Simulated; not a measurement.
# AlP+ (quartet): PBE, r2SCAN, PBE0, B3LYP, wB97M-V, B2PLYP, RPA-PBE over vertical gaps between states, cc-pVDZ

How well do these functionals follow the top wave-function level for AlP+ (quartet) over vertical gaps between states?

Method: cc-pVDZ, all electrons in the functionals, frozen cores in the correlation of double hybrids and RPA; program: unnamed code, Gaussian basis.

Plan: PBE, r2SCAN, PBE0, B3LYP, wB97M-V, B2PLYP, RPA-PBE, at charge 1, quartet; charge 1, doublet; charge 1, sextet.

12 further runs of the same task are left out: 4 for a known fault of the program, 1 that didn't finish, 7 set aside as unsound or not needed. Runs told in other sessions of the task aren't counted.

## (1) The system

The geometry is a PBE0/def2-TZVP stationary point (not a proven minimum).

2 atoms, charge 1, spin multiplicity 4.

Atoms are counted from 1 here; the program's logs count them from 0.

Bond lengths: Al1–P2 2.460 Å.

Geometry (Å):

```xyz
2

Al    0.0000    0.0000    0.0000
P     0.0000    0.0000    2.4598
```

No dispersion term is added; wB97M-V holds VV10 nonlocal correlation. B3LYP takes the VWN-RPA correlation.

The geometry shown and the zero of energy belong to the point charge 1, quartet. The yardstick, FCI, and other wave-function levels (R restricted, U unrestricted, valence and pair active spaces) come from earlier runs.

## (2) PBE, charge 1, quartet

File in.yaml:

```yaml
crystal:
  periodic: [false, false, false]
  atoms:
    - {symbol: Al, position_ang: [0.000000, 0.000000, 0.000000]}
    - {symbol: P, position_ang: [0.000000, 0.000000, 2.459800]}
basis:
  gaussian: {orbitals: cc-pVDZ}
total_charge: 1
magnetization: {spin_polarized: true, initial_magnetization: 3}
hamiltonian: {xc: {name: PBE}}
output: {orbitals: {seedname: orbitals}}
```

The run is started by

```sh
> dft run in.yaml --threads 1 --pin off --events-out ev --progress --plain --max-ram 2393MiB
```

Standard output:

```text
Functional definition: PBE
  name "PBE"
  cite "Perdew, Burke & Ernzerhof, Phys. Rev. Lett. 77, 3865 (1996) doi:10.1103/PhysRevLett.77.3865"
  parent pbe
  parameter kappa = 0.804
  parameter beta = 0.06672455060314922
  exchange = pbe_x(kappa = kappa, mu = beta*pi^2/3)
  correlation = pbe_c(beta = beta)
374 factors; integrals over basis functions are off by at most 8.3e-4 eV
mean field evaluation 1: about -15863.8864 eV, gradient 1.9e1 eV
mean field evaluation 2: about -15830.7663 eV, gradient 4.9e1 eV
mean field evaluation 4: about -15867.6403 eV, gradient 3.7e0 eV
mean field evaluation 8: about -15867.7921 eV, gradient 2.1e-2 eV
mean field -15867.79210970 eV, -583.1306044557 hartree, gradient 2.3e-5 eV, S^2 3.755187; 0 other end points of the search recorded, 0 dependent functions left out
reference -15867.79214293 eV, -583.1306056770 hartree; 15, 12 occupied and 21, 24 virtual orbitals, 374 factors
Total energy: -15867.79214293 eV, -583.1306056770 hartree
```

Wall time 0.66 s (1 thread of Arm Neoverse V2, shared host).

From the report: ⟨S²⟩ of the determinant 3.755 (pure quartet: 3.75).

## (3) PBE, charge 1, doublet

in.yaml, as its differences from that of step 2:

```diff
@@ -8,3 +8,3 @@
 total_charge: 1
-magnetization: {spin_polarized: true, initial_magnetization: 3}
+magnetization: {spin_polarized: true, initial_magnetization: 1}
 hamiltonian: {xc: {name: PBE}}
```

Launched as before.

Standard output (excerpt; [...] marks lines left out):

```text
Functional definition: PBE
  name "PBE"
  cite "Perdew, Burke & Ernzerhof, Phys. Rev. Lett. 77, 3865 (1996) doi:10.1103/PhysRevLett.77.3865"
  parent pbe
[...]
374 factors; integrals over basis functions are off by at most 8.3e-4 eV
[...]
mean field -15867.44646251 eV, -583.1179021556 hartree, gradient 1.4e-6 eV, S^2 1.763043; 13 other end points of the search recorded, 0 dependent functions left out
reference -15867.44649428 eV, -583.1179033232 hartree; 14, 13 occupied and 22, 23 virtual orbitals, 374 factors
Total energy: -15867.44649428 eV, -583.1179033232 hartree
```

Wall time 4.7 s (1 thread of Arm Neoverse V2, shared host).

From the report: ⟨S²⟩ of the determinant 1.763 (pure doublet: 0.75). The determinant of PBE (⟨S²⟩ 1.76) is far from a pure spin state, so its energy mixes those of several spin states; that is harmless only where they are near-degenerate.

From charge 1, quartet: +8.0 kcal/mol.

## (4) PBE, charge 1, sextet

in.yaml, as its differences from that of step 3:

```diff
@@ -8,3 +8,3 @@
 total_charge: 1
-magnetization: {spin_polarized: true, initial_magnetization: 1}
+magnetization: {spin_polarized: true, initial_magnetization: 5}
 hamiltonian: {xc: {name: PBE}}
```

Same command.

Standard output:

```text
Functional definition: PBE
  name "PBE"
  cite "Perdew, Burke & Ernzerhof, Phys. Rev. Lett. 77, 3865 (1996) doi:10.1103/PhysRevLett.77.3865"
  parent pbe
  parameter kappa = 0.804
  parameter beta = 0.06672455060314922
  exchange = pbe_x(kappa = kappa, mu = beta*pi^2/3)
  correlation = pbe_c(beta = beta)
374 factors; integrals over basis functions are off by at most 8.3e-4 eV
mean field evaluation 1: about -15861.8712 eV, gradient 1.1e1 eV
mean field evaluation 2: about -15861.6235 eV, gradient 1.2e1 eV
mean field evaluation 4: about -15863.0209 eV, gradient 6.8e-1 eV
mean field evaluation 8: about -15863.0242 eV, gradient 1.6e-3 eV
mean field evaluation 16: about -15863.0242 eV, gradient 1.5e-2 eV
mean field -15863.02421915 eV, -582.9553877099 hartree, gradient 1.8e-5 eV, S^2 8.750272; 1 other end points of the search recorded, 0 dependent functions left out
reference -15863.02425276 eV, -582.9553889447 hartree; 16, 11 occupied and 20, 25 virtual orbitals, 374 factors
Total energy: -15863.02425276 eV, -582.9553889447 hartree
```

It took 0.81 s on 1 thread of Arm Neoverse V2, shared host.

From the report: ⟨S²⟩ of the determinant 8.750 (pure sextet: 8.75).

From charge 1, quartet: +110.0 kcal/mol.

## (5) r2SCAN, charge 1, quartet

File in.yaml:

```yaml
crystal:
  periodic: [false, false, false]
  atoms:
    - {symbol: Al, position_ang: [0.000000, 0.000000, 0.000000]}
    - {symbol: P, position_ang: [0.000000, 0.000000, 2.459800]}
basis:
  gaussian: {orbitals: cc-pVDZ}
total_charge: 1
magnetization: {spin_polarized: true, initial_magnetization: 3}
hamiltonian: {xc: {name: r2SCAN}}
output: {forces: true}
```

Same command.

Standard output (excerpt; [...] marks lines left out):

```text
Functional definition: r2SCAN
  name "r2SCAN"
  cite "Furness, Kaplan, Ning, Perdew & Sun, J. Phys. Chem. Lett. 11, 8208 (2020) doi:10.1021/acs.jpclett.0c02405"
  cite "Furness, Kaplan, Ning, Perdew & Sun, J. Phys. Chem. Lett. 11, 9248 (2020) doi:10.1021/acs.jpclett.0c03077"
  parent r2scan
[...]
374 factors; integrals over basis functions are off by at most 8.3e-4 eV
[...]
mean field -15874.21003956 eV, -583.3664590279 hartree, gradient 8.0e-5 eV, S^2 3.763689; 0 other end points of the search recorded, 0 dependent functions left out
[...]
reference -15874.21005119 eV, -583.3664594553 hartree; 15, 12 occupied and 21, 24 virtual orbitals, 374 factors
Total energy: -15874.21005119 eV, -583.3664594553 hartree
Atom 0 at     0.000000     0.000000     0.000000 Å, force     0.000000     0.000000    -0.061328 eV/Å
Atom 1 at     0.000000     0.000000     2.459800 Å, force     0.000000    -0.000000     0.061328 eV/Å
Dipole moment:     0.000000    -0.000000    -0.707898 e Å
```

Wall time 1.8 s (1 thread of Arm Neoverse V2, shared host).

From the report: ⟨S²⟩ of the determinant 3.764 (pure quartet: 3.75).

## (6) r2SCAN, charge 1, doublet

in.yaml, as its differences from that of step 5:

```diff
@@ -8,4 +8,3 @@
 total_charge: 1
-magnetization: {spin_polarized: true, initial_magnetization: 3}
+magnetization: {spin_polarized: true, initial_magnetization: 1}
 hamiltonian: {xc: {name: r2SCAN}}
-output: {forces: true}
```

Launched as before.

Standard output (excerpt; [...] marks lines left out):

```text
Functional definition: r2SCAN
  name "r2SCAN"
  cite "Furness, Kaplan, Ning, Perdew & Sun, J. Phys. Chem. Lett. 11, 8208 (2020) doi:10.1021/acs.jpclett.0c02405"
  cite "Furness, Kaplan, Ning, Perdew & Sun, J. Phys. Chem. Lett. 11, 9248 (2020) doi:10.1021/acs.jpclett.0c03077"
  parent r2scan
[...]
374 factors; integrals over basis functions are off by at most 8.3e-4 eV
[...]
mean field -15873.87581200 eV, -583.3541763916 hartree, gradient 1.1e-5 eV, S^2 1.779366; 7 other end points of the search recorded, 0 dependent functions left out
reference -15873.87582396 eV, -583.3541768311 hartree; 14, 13 occupied and 22, 23 virtual orbitals, 374 factors
Total energy: -15873.87582396 eV, -583.3541768311 hartree
```

Wall time 9 s (1 thread of Arm Neoverse V2, shared host).

From the report: ⟨S²⟩ of the determinant 1.779 (pure doublet: 0.75). The determinant of r2SCAN (⟨S²⟩ 1.78) is far from a pure spin state, so its energy mixes those of several spin states; that is harmless only where they are near-degenerate.

From charge 1, quartet: +7.7 kcal/mol.

## (7) r2SCAN, charge 1, sextet

in.yaml, as its differences from that of step 6:

```diff
@@ -8,3 +8,4 @@
 total_charge: 1
-magnetization: {spin_polarized: true, initial_magnetization: 1}
+magnetization: {spin_polarized: true, initial_magnetization: 5}
 hamiltonian: {xc: {name: r2SCAN}}
+output: {forces: true}
```

The command is unchanged.

Standard output (excerpt; [...] marks lines left out):

```text
Functional definition: r2SCAN
  name "r2SCAN"
  cite "Furness, Kaplan, Ning, Perdew & Sun, J. Phys. Chem. Lett. 11, 8208 (2020) doi:10.1021/acs.jpclett.0c02405"
  cite "Furness, Kaplan, Ning, Perdew & Sun, J. Phys. Chem. Lett. 11, 9248 (2020) doi:10.1021/acs.jpclett.0c03077"
  parent r2scan
[...]
374 factors; integrals over basis functions are off by at most 8.3e-4 eV
[...]
mean field -15869.85737184 eV, -583.2065014395 hartree, gradient 1.1e-5 eV, S^2 8.750727; 1 other end points of the search recorded, 0 dependent functions left out
[...]
reference -15869.85738384 eV, -583.2065018805 hartree; 16, 11 occupied and 20, 25 virtual orbitals, 374 factors
Total energy: -15869.85738384 eV, -583.2065018805 hartree
Atom 0 at     0.000000     0.000000     0.000000 Å, force    -0.000000     0.000000    -1.136428 eV/Å
Atom 1 at     0.000000     0.000000     2.459800 Å, force    -0.000000    -0.000000     1.136428 eV/Å
Dipole moment:     0.000000     0.000000    -0.185527 e Å
```

Run time: 2.4 s. Hardware: 1 thread of Arm Neoverse V2, shared host.

From the report: ⟨S²⟩ of the determinant 8.751 (pure sextet: 8.75).

From charge 1, quartet: +100.4 kcal/mol.

## (8) PBE0, charge 1, quartet

File in.yaml:

```yaml
crystal:
  periodic: [false, false, false]
  atoms:
    - {symbol: Al, position_ang: [0.000000, 0.000000, 0.000000]}
    - {symbol: P, position_ang: [0.000000, 0.000000, 2.459800]}
basis:
  gaussian: {orbitals: cc-pVDZ}
total_charge: 1
magnetization: {spin_polarized: true, initial_magnetization: 3}
hamiltonian: {xc: {name: PBE0}}
output: {forces: true, orbitals: {seedname: orbitals}}
```

Launched as before.

Standard output (excerpt; [...] marks lines left out):

```text
Functional definition: PBE0
  name "PBE0"
  cite "Adamo & Barone, J. Chem. Phys. 110, 6158 (1999) doi:10.1063/1.478522"
  cite "Perdew, Burke & Ernzerhof, Phys. Rev. Lett. 77, 3865 (1996) doi:10.1103/PhysRevLett.77.3865"
  parent pbe
[...]
374 factors; integrals over basis functions are off by at most 8.3e-4 eV
[...]
mean field -15869.19251175 eV, -583.1820682818 hartree, gradient 4.2e-5 eV, S^2 3.761314; 0 other end points of the search recorded, 0 dependent functions left out
[...]
reference -15869.19253663 eV, -583.1820691960 hartree; 15, 12 occupied and 21, 24 virtual orbitals, 374 factors
Total energy: -15869.19253663 eV, -583.1820691960 hartree
Atom 0 at     0.000000     0.000000     0.000000 Å, force     0.000000     0.000000    -0.165145 eV/Å
Atom 1 at     0.000000     0.000000     2.459800 Å, force    -0.000000     0.000000     0.165145 eV/Å
Dipole moment:     0.000000    -0.000000    -0.679813 e Å
```

Run time: 1 s. Hardware: 1 thread of Arm Neoverse V2, shared host.

From the report: ⟨S²⟩ of the determinant 3.761 (pure quartet: 3.75).

## (9) PBE0, charge 1, doublet

in.yaml, as its differences from that of step 8:

```diff
@@ -8,4 +8,4 @@
 total_charge: 1
-magnetization: {spin_polarized: true, initial_magnetization: 3}
+magnetization: {spin_polarized: true, initial_magnetization: 1}
 hamiltonian: {xc: {name: PBE0}}
-output: {forces: true, orbitals: {seedname: orbitals}}
+output: {orbitals: {seedname: orbitals}}
```

Same command.

Standard output (excerpt; [...] marks lines left out):

```text
Functional definition: PBE0
  name "PBE0"
  cite "Adamo & Barone, J. Chem. Phys. 110, 6158 (1999) doi:10.1063/1.478522"
  cite "Perdew, Burke & Ernzerhof, Phys. Rev. Lett. 77, 3865 (1996) doi:10.1103/PhysRevLett.77.3865"
  parent pbe
[...]
374 factors; integrals over basis functions are off by at most 8.3e-4 eV
[...]
mean field -15868.85415299 eV, -583.1696338268 hartree, gradient 4.9e-6 eV, S^2 1.773577; 5 other end points of the search recorded, 0 dependent functions left out
reference -15868.85417701 eV, -583.1696347096 hartree; 14, 13 occupied and 22, 23 virtual orbitals, 374 factors
Total energy: -15868.85417701 eV, -583.1696347096 hartree
```

Wall time 3.5 s (1 thread of Arm Neoverse V2, shared host).

From the report: ⟨S²⟩ of the determinant 1.774 (pure doublet: 0.75). The determinant of PBE0 (⟨S²⟩ 1.77) is far from a pure spin state, so its energy mixes those of several spin states; that is harmless only where they are near-degenerate.

From charge 1, quartet: +7.8 kcal/mol.

The fields below are evaluated on a grid from the run's orbitals.

Frontier orbitals at PBE0/cc-pVDZ (alpha spin), with the share of their density that lies nearest to each atom:

```csv
orbital,energy (eV),lies on
HOMO,-13.29,P2 91 %; Al1 9 %
LUMO,-9.89,Al1 56 %; P2 44 %
```

ELF in a plane through or near 2 of the atoms.

Ten even steps from ' ' (0.00) to '@' (1.00):
```
                                                        
              ....                                      
        ..--====--::....      ....::::::::....          
      ::++##%%##**==--::::....::--==++====--::..        
    ..==##%%@@%%##++==----::::--==++****++==--::        
    --%%@@@@@@@@%%**++++++====++**##########++--..      
  ::##@@@@@@@@%%==::::==********####%%%%%%%%##++::..    
  --%%@@@@@@##==..    ..++######**----**%%%%%%**==..    
  ++@@@@@@@@--..--##**::--##%%##::::--..##%%%%##++::    
  **@@@@@@@@....**##%%==::##%%**::##%%::==##@@%%++::    
  **@@@@@@@@....##++##++::##%%**::####--==##@@%%++::    
  ++@@@@@@@@--..==##**::--##%%##::--==..##%%%%##++::    
  --%%@@@@@@##==........++######**----**%%%%%%**==..    
  ::##@@@@@@@@%%++----==********####%%%%%%%%##++::..    
    --%%@@@@@@@@%%**++++++====++**##########++--..      
    ..==##@@@@%%##++==--::::::--==++****++==--::        
      ::++##%%##**==--::::....::--==++====--::..        
        ..--====--::....      ....::::::::....          
                                                        
                                                        
```
The map spans 7.7 Å across and 5.2 Å up, centred on the molecule. Atoms in the plane (x, y in Å): Al1 (-1.2, 0.0), P2 (1.2, 0.0).

On the surface of density 0.002 e/bohr³ the electrostatic potential runs from 4.66 V near P2 to 7.75 V near Al1.

The spin density lies nearest to P2 70 %; Al1 30 % (beta excess).

## (10) PBE0, charge 1, sextet

in.yaml, as its differences from that of step 9:

```diff
@@ -8,4 +8,4 @@
 total_charge: 1
-magnetization: {spin_polarized: true, initial_magnetization: 1}
+magnetization: {spin_polarized: true, initial_magnetization: 5}
 hamiltonian: {xc: {name: PBE0}}
-output: {orbitals: {seedname: orbitals}}
+output: {forces: true, orbitals: {seedname: orbitals}}
```

The command is unchanged.

Standard output (excerpt; [...] marks lines left out):

```text
Functional definition: PBE0
  name "PBE0"
  cite "Adamo & Barone, J. Chem. Phys. 110, 6158 (1999) doi:10.1063/1.478522"
  cite "Perdew, Burke & Ernzerhof, Phys. Rev. Lett. 77, 3865 (1996) doi:10.1103/PhysRevLett.77.3865"
  parent pbe
[...]
374 factors; integrals over basis functions are off by at most 8.3e-4 eV
[...]
mean field -15864.60299789 eV, -583.0134067582 hartree, gradient 1.4e-5 eV, S^2 8.750355; 0 other end points of the search recorded, 0 dependent functions left out
[...]
reference -15864.60302314 eV, -583.0134076864 hartree; 16, 11 occupied and 20, 25 virtual orbitals, 374 factors
Total energy: -15864.60302314 eV, -583.0134076864 hartree
Atom 0 at     0.000000     0.000000     0.000000 Å, force     0.000000     0.000000    -1.124088 eV/Å
Atom 1 at     0.000000     0.000000     2.459800 Å, force    -0.000000    -0.000000     1.124088 eV/Å
Dipole moment:     0.000000     0.000000    -0.194076 e Å
```

Wall time 0.99 s (1 thread of Arm Neoverse V2, shared host).

From the report: ⟨S²⟩ of the determinant 8.750 (pure sextet: 8.75).

From charge 1, quartet: +105.8 kcal/mol.

## (11) B3LYP, charge 1, quartet

File in.yaml:

```yaml
crystal:
  periodic: [false, false, false]
  atoms:
    - {symbol: Al, position_ang: [0.000000, 0.000000, 0.000000]}
    - {symbol: P, position_ang: [0.000000, 0.000000, 2.459800]}
basis:
  gaussian: {orbitals: cc-pVDZ}
total_charge: 1
magnetization: {spin_polarized: true, initial_magnetization: 3}
hamiltonian: {xc: {name: B3LYP}}
```

The command is unchanged.

Standard output (excerpt; [...] marks lines left out):

```text
Functional definition: B3LYP
  name "B3LYP"
  cite "Stephens, Devlin, Chabalowski & Frisch, J. Phys. Chem. 98, 11623 (1994) doi:10.1021/j100096a001"
  cite "Becke, Phys. Rev. A 38, 3098 (1988) doi:10.1103/PhysRevA.38.3098"
  cite "Lee, Yang & Parr, Phys. Rev. B 37, 785 (1988) doi:10.1103/PhysRevB.37.785"
  cite "Vosko, Wilk & Nusair, Can. J. Phys. 58, 1200 (1980) doi:10.1139/p80-159"
[...]
374 factors; integrals over basis functions are off by at most 8.3e-4 eV
[...]
mean field -15876.79943243 eV, -583.4616174607 hartree, gradient 1.5e-5 eV, S^2 3.757701; 0 other end points of the search recorded, 0 dependent functions left out
reference -15876.79962597 eV, -583.4616245730 hartree; 15, 12 occupied and 21, 24 virtual orbitals, 374 factors
Total energy: -15876.79962597 eV, -583.4616245730 hartree
```

Wall time 0.9 s (1 thread of Arm Neoverse V2, shared host).

From the report: ⟨S²⟩ of the determinant 3.758 (pure quartet: 3.75).

## (12) B3LYP, charge 1, doublet

in.yaml, as its differences from that of step 11:

```diff
@@ -8,3 +8,3 @@
 total_charge: 1
-magnetization: {spin_polarized: true, initial_magnetization: 3}
+magnetization: {spin_polarized: true, initial_magnetization: 1}
 hamiltonian: {xc: {name: B3LYP}}
```

Same command.

Standard output (excerpt; [...] marks lines left out):

```text
Functional definition: B3LYP
  name "B3LYP"
  cite "Stephens, Devlin, Chabalowski & Frisch, J. Phys. Chem. 98, 11623 (1994) doi:10.1021/j100096a001"
  cite "Becke, Phys. Rev. A 38, 3098 (1988) doi:10.1103/PhysRevA.38.3098"
  cite "Lee, Yang & Parr, Phys. Rev. B 37, 785 (1988) doi:10.1103/PhysRevB.37.785"
  cite "Vosko, Wilk & Nusair, Can. J. Phys. 58, 1200 (1980) doi:10.1139/p80-159"
[...]
374 factors; integrals over basis functions are off by at most 8.3e-4 eV
[...]
mean field -15876.48305413 eV, -583.4499907727 hartree, gradient 5.5e-6 eV, S^2 1.766500; 5 other end points of the search recorded, 0 dependent functions left out
reference -15876.48324715 eV, -583.4499978660 hartree; 14, 13 occupied and 22, 23 virtual orbitals, 374 factors
Total energy: -15876.48324715 eV, -583.4499978660 hartree
```

Wall time 3.7 s (1 thread of Arm Neoverse V2, shared host).

From the report: ⟨S²⟩ of the determinant 1.767 (pure doublet: 0.75). The determinant of B3LYP (⟨S²⟩ 1.77) is far from a pure spin state, so its energy mixes those of several spin states; that is harmless only where they are near-degenerate.

From charge 1, quartet: +7.3 kcal/mol.

## (13) B3LYP, charge 1, sextet

in.yaml, as its differences from that of step 12:

```diff
@@ -8,3 +8,3 @@
 total_charge: 1
-magnetization: {spin_polarized: true, initial_magnetization: 1}
+magnetization: {spin_polarized: true, initial_magnetization: 5}
 hamiltonian: {xc: {name: B3LYP}}
```

Launched as before.

Standard output (excerpt; [...] marks lines left out):

```text
Functional definition: B3LYP
  name "B3LYP"
  cite "Stephens, Devlin, Chabalowski & Frisch, J. Phys. Chem. 98, 11623 (1994) doi:10.1021/j100096a001"
  cite "Becke, Phys. Rev. A 38, 3098 (1988) doi:10.1103/PhysRevA.38.3098"
  cite "Lee, Yang & Parr, Phys. Rev. B 37, 785 (1988) doi:10.1103/PhysRevB.37.785"
  cite "Vosko, Wilk & Nusair, Can. J. Phys. 58, 1200 (1980) doi:10.1139/p80-159"
[...]
374 factors; integrals over basis functions are off by at most 8.3e-4 eV
[...]
mean field -15871.85842512 eV, -583.2800387911 hartree, gradient 7.2e-6 eV, S^2 8.750459; 1 other end points of the search recorded, 0 dependent functions left out
reference -15871.85861224 eV, -583.2800456676 hartree; 16, 11 occupied and 20, 25 virtual orbitals, 374 factors
Total energy: -15871.85861224 eV, -583.2800456676 hartree
```

Wall time 1 s (1 thread of Arm Neoverse V2, shared host).

From the report: ⟨S²⟩ of the determinant 8.750 (pure sextet: 8.75).

From charge 1, quartet: +113.9 kcal/mol.

## (14) wB97M-V, charge 1, quartet

in.yaml, as its differences from that of step 13:

```diff
@@ -8,3 +8,4 @@
 total_charge: 1
-magnetization: {spin_polarized: true, initial_magnetization: 5}
-hamiltonian: {xc: {name: B3LYP}}
+magnetization: {spin_polarized: true, initial_magnetization: 3}
+hamiltonian: {xc: {name: wB97M-V}}
+output: {forces: true, orbitals: {seedname: orbitals}}
```

Launched as before.

Standard output (excerpt; [...] marks lines left out):

```text
Functional definition: wB97M-V
  name "wB97M-V"
  cite "Mardirossian & Head-Gordon, J. Chem. Phys. 144, 214110 (2016) doi:10.1063/1.4952647"
  cite "Becke, J. Chem. Phys. 107, 8554 (1997) doi:10.1063/1.475007"
  cite "Vydrov & Van Voorhis, J. Chem. Phys. 133, 244103 (2010) doi:10.1063/1.3521275"
  # Of w^i u^j: cxij and so on, Table III.
[...]
  gx(w, u) = 1 - cx + cx01*u + cx10*w
  gss(w, u) = css00 + css04*u^4 + css10*w + css20*w^2 + css43*w^4*u^3
  gos(w, u) = cos00 + cos10*w + (cos20 + cos21*u)*w^2 + (cos60 + cos61*u)*w^6
[...]
      + integral(e_c_pw_mod_opposite_spin*gos(b97_w_opposite, b97_u_opposite)) + vv10(b, c)
374 factors; integrals over basis functions are off by at most 8.3e-4 eV
117 factors; integrals over basis functions are off by at most 1.1e-5 eV
[...]
mean field -15874.98397839 eV, -583.3949007553 hartree, gradient 3.6e-5 eV, S^2 3.758748; 0 other end points of the search recorded, 0 dependent functions left out
[...]
reference -15874.98401067 eV, -583.3949019416 hartree; 15, 12 occupied and 21, 24 virtual orbitals, 374 factors
Total energy: -15874.98401067 eV, -583.3949019416 hartree
Atom 0 at     0.000000     0.000000     0.000000 Å, force     0.000000     0.000000    -0.441690 eV/Å
Atom 1 at     0.000000     0.000000     2.459800 Å, force     0.000000    -0.000000     0.441690 eV/Å
Dipole moment:     0.000000    -0.000000    -0.647788 e Å
```

Wall time 4.1 s (1 thread of Arm Neoverse V2, shared host).

From the report: ⟨S²⟩ of the determinant 3.759 (pure quartet: 3.75).

[end of part 1 of 2]
